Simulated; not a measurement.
With the unnamed program at the r²SCAN+D4 level (PAW), Sn in the diamond structure (Fd-3m) relaxes to a = 6.543 Å. Sn has 4 nearest neighbours from 2.83 Å (tetrahedral).

Electronic character: no gap, with almost no states at the Fermi level (zero-gap or semimetallic).

An equation-of-state fit gives a bulk modulus of 44.0 GPa. The relaxed-ion elastic constants in GPa are C11 = 68.0, C12 = 32.3, C44 = 31.7. The elastic constants imply a Debye temperature near 214 K.

Measured, for comparison: gap (eV) 0.00 [temperature not stated; as given in arXiv:1807.05623] against 0.00 (no spin–orbit coupling); a (Å) 6.477 [static lattice; 0 K; as given in Daniel Mejia-Rodriguez, S. B. Trickey, Physical review. B. (2018), arXiv:1807.09216] against 6.543; B₀ (GPa) 42.8 [static lattice; 0 K; as given in Daniel Mejia-Rodriguez, S. B. Trickey, Physical review. B. (2018), arXiv:1807.09216] against 44.0. The calculation is for a static lattice.

This is a known low-temperature phase of the composition, computed here at zero pressure and temperature. The cell was relaxed with r²SCAN+D4 under the symmetry of its start; whether a distortion lowers the energy is not shown. The pairwise dispersion correction was not fitted to metals. As this level gives no gap, shear constants depend on the k-mesh and smearing (Fermi–Dirac, 0.1 eV here). Scalar-relativistic: spin–orbit coupling is off unless named, which matters more the heavier the elements.

Potentials: the later of the program's two PAW sets.
